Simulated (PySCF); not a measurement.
**PHF2 (difluorophosphine): SVWN5/STO-6G**

What is the vertical singlet–triplet gap of PHF2 (difluorophosphine) at SVWN5/STO-6G? 

Program for the calculation: PySCF 2.14.0.

12 further runs of the same task are left out: 6 that didn't finish, 6 set aside as unsound or not needed.

## (1) The system as given

PHF2: 4 atoms, total charge 0, spin state singlet. SMILES: `FPF`. The coordinates come from a GFN2-xTB relaxation.

Bond lengths: F1–P2 1.617 Å, P2–F3 1.617 Å, P2–H4 1.418 Å. Angles: F1–P2–F3 94.7°, F1–P2–H4 92.6°, F3–P2–H4 92.6°.

## (2) The energy at SVWN5/STO-6G

The input, run.py:

```python
from pyscf import gto, dft

mol = gto.M(
    atom='F 1.200700 0.603880 -0.244050; P -0.020800 -0.433020 -0.460000; F -1.177160 0.665480 -0.195640; H -0.002740 -0.836340 0.899690',
    verbose=4,
    spin=0,
    max_memory=1860,
    charge=0,
    basis='sto-6g',
)

myscf = dft.RKS(mol, xc='svwn')
myscf.conv_tol = 1e-10
myscf.grids.level = 5
myscf.kernel()
if not myscf.converged:
    myscf = myscf.newton().run(myscf.mo_coeff, myscf.mo_occ)

e_tot = myscf.e_tot
print('E(%s) = %.9f' % ('SVWN5', e_tot))
```

On the command line:

```sh
$ OMP_NUM_THREADS=1 python run.py
```

What it wrote:

```text
PySCF version 2.14.0

[INPUT] num. atoms = 4
[INPUT] num. electrons = 34
[INPUT] charge = 0
[INPUT] spin (= nelec alpha-beta = 2S) = 0
[INPUT] symmetry False subgroup None
[INPUT] Mole.unit = angstrom
[INPUT] Symbol           X                Y                Z      unit          X                Y                Z       unit  Magmom
[INPUT]  1 F      1.200700000000   0.603880000000  -0.244050000000 AA    2.268994157765   1.141167812102  -0.461187660700 Bohr   0.0
[INPUT]  2 P     -0.020800000000  -0.433020000000  -0.460000000000 AA   -0.039306303391  -0.818289206459  -0.869274017300 Bohr   0.0
[INPUT]  3 F     -1.177160000000   0.665480000000  -0.195640000000 AA   -2.224510004793   1.257574941376  -0.369706019010 Bohr   0.0
[INPUT]  4 H     -0.002740000000  -0.836340000000   0.899690000000 AA   -0.005177849581  -1.580453547019   1.700167697010 Bohr   0.0

nuclear repulsion = 116.320293563671
number of shells = 12
number of NR pGTOs = 120
number of NR cGTOs = 20
basis = sto-6g
ecp = {}

******** <class 'pyscf.dft.rks.RKS'> ********
method = RKS
initial guess = minao
damping factor = 0
level_shift factor = 0
DIIS = <class 'pyscf.scf.diis.CDIIS'>
diis_start_cycle = 1
diis_space = 8
diis_damp = 0
SCF conv_tol = 1e-10
SCF conv_tol_grad = None
SCF max_cycles = 50
direct_scf = True
direct_scf_tol = 1e-13
XC library pyscf.dft.libxc version 7.0.0
    S. Lehtola, C. Steigemann, M. J.T. Oliveira, and M. A.L. Marques.,  SoftwareX 7, 1–5 (2018)
XC functionals = svwn
    P. A. M. Dirac.,  Math. Proc. Cambridge Philos. Soc. 26, 376 (1930)
    F. Bloch.,  Z. Phys. 57, 545 (1929)
    S. H. Vosko, L. Wilk, and M. Nusair.,  Can. J. Phys. 58, 1200 (1980)
radial grids:
    Treutler-Ahlrichs [JCP 102, 346 (1995); DOI:10.1063/1.469408] (M4) radial grids

becke partition: Becke, JCP 88, 2547 (1988); DOI:10.1063/1.454033
pruning grids: <function nwchem_prune>
grids dens level: 5
symmetrized grids: False
atomic radii adjust function: <function treutler_atomic_radii_adjust>
small_rho_cutoff = 0
Set gradient conv threshold to 1e-05
Initial guess from minao.
tot grids = 154888
init E= -536.919615204718
  HOMO = -0.261926701549345  LUMO = 0.0306751441931723  gap/eV = 7.96210
cycle= 1 E= -536.588376278364  delta_E= 0.331  |g|= 0.534  |ddm|= 2.49
  HOMO = 0.0228295083336572  LUMO = 0.169024556102797  gap/eV = 3.97817
cycle= 2 E= -536.240508778656  delta_E= 0.348  |g|= 1.15  |ddm|= 2.69
  HOMO = -0.0716453662181422  LUMO = 0.160121938227491  gap/eV = 6.30671
cycle= 3 E= -536.717396981842  delta_E= -0.477  |g|= 0.0588  |ddm|= 1.82
  HOMO = -0.0701038558033995  LUMO = 0.16559219080209  gap/eV = 6.41362
cycle= 4 E= -536.718395532979  delta_E= -0.000999  |g|= 0.0262  |ddm|= 0.159
  HOMO = -0.0726403889117501  LUMO = 0.162091203451043  gap/eV = 6.38737
cycle= 5 E= -536.718779600639  delta_E= -0.000384  |g|= 0.00268  |ddm|= 0.0691
  HOMO = -0.0728154922977715  LUMO = 0.162109550442479  gap/eV = 6.39264
cycle= 6 E= -536.718782547844  delta_E= -2.95e-06  |g|= 0.000355  |ddm|= 0.00423
  HOMO = -0.0728474337618428  LUMO = 0.162109105888711  gap/eV = 6.39349
cycle= 7 E= -536.718782602754  delta_E= -5.49e-08  |g|= 1.82e-05  |ddm|= 0.000743
  HOMO = -0.0728478038199954  LUMO = 0.162107850036111  gap/eV = 6.39347
cycle= 8 E= -536.718782602772  delta_E= -1.81e-11  |g|= 2.06e-05  |ddm|= 7.35e-05
  HOMO = -0.0728478031054343  LUMO = 0.162107837093364  gap/eV = 6.39347
cycle= 9 E= -536.718782602946  delta_E= -1.74e-10  |g|= 1.18e-06  |ddm|= 3.6e-05
  HOMO = -0.0728478060823194  LUMO = 0.162107921323149  gap/eV = 6.39347
cycle= 10 E= -536.718782602947  delta_E= -5.68e-13  |g|= 2.18e-08  |ddm|= 2.11e-06
  HOMO = -0.0728478027274487  LUMO = 0.162107926654941  gap/eV = 6.39347
Extra cycle  E= -536.718782602947  delta_E= 2.27e-13  |g|= 2.06e-08  |ddm|= 1.21e-07
converged SCF energy = -536.718782602947
E(SVWN5) = -536.718782603
```

Run time: 2.1 s. Hardware: 1 thread of Arm Neoverse V2, shared host; peak memory 0.14 GiB.

## (3) The triplet, same level

The input, job.py:

```python
from pyscf import gto, dft

mol = gto.Mole()
mol.atom = '''
F      2.268994     1.141168    -0.461188
P     -0.039306    -0.818289    -0.869274
F     -2.224510     1.257575    -0.369706
H     -0.005178    -1.580454     1.700168
'''
mol.verbose = 3
mol.basis = 'sto-6g'
mol.max_memory = 1860
mol.unit = 'bohr'
mol.spin = 2
mol.build()

mf = dft.UKS(mol, xc='svwn')
mf.conv_tol = 1e-10
mf.grids.level = 5
mf.kernel()
if not mf.converged:
    mf = mf.newton().run(mf.mo_coeff, mf.mo_occ)

etot = mf.e_tot
print(f'total energy: {etot:.8f} hartree')
```

On the command line:

```sh
$ OMP_NUM_THREADS=1 python job.py
```

What it wrote:

```text
WARN: HOMO 0.0306751840017901 >= LUMO -0.261926672704742

WARN: HOMO 0.163632251271802 >= LUMO 0.0668000038441349

WARN: HOMO 0.167830243213134 >= LUMO -0.0434442170151942

WARN: HOMO 0.17873640260402 >= LUMO -0.0444100970738933

WARN: HOMO 0.179984539059093 >= LUMO -0.0511287958375249

WARN: HOMO 0.173524884025441 >= LUMO -0.0557005307944369

WARN: HOMO 0.173894718649278 >= LUMO -0.0572569985593007

WARN: HOMO 0.173765668345229 >= LUMO -0.0573563975718219

WARN: HOMO 0.173762843734499 >= LUMO -0.0573882102315334

WARN: HOMO 0.173767198532263 >= LUMO -0.0573848713287827

WARN: HOMO 0.173765944202139 >= LUMO -0.0573865361249503

WARN: HOMO 0.173765704039391 >= LUMO -0.0573865093566496

WARN: HOMO 0.173765678499745 >= LUMO -0.0573864744991295

converged SCF energy = -536.48515216465  <S^2> = 2.000317  2S+1 = 3.0002113
total energy: -536.48515216 hartree
```

Run time: 3 s. Hardware: 1 thread of Arm Neoverse V2, shared host; peak memory 0.14 GiB.

## (4) Outcome

Level: SVWN5/STO-6G.

| quantity | value |
| --- | --- |
| singlet: total energy | -536.71878 Eh |
| singlet: dipole moment | 0.69 D |
| singlet: HOMO energy | -1.98 eV |
| singlet: LUMO energy | 4.41 eV |
| singlet: HOMO–LUMO gap | 6.39 eV |
| triplet: total energy | -536.48515 Eh |
| triplet: dipole moment | 0.29 D |
| triplet: ⟨S²⟩ | 2.000 |
| vertical energy of the triplet above the singlet | 6.357 eV |

**Reading.** At this shape the triplet lies 6.36 eV (147 kcal/mol) above the singlet. In a minimal basis such a difference can be off by several eV, whatever the method.
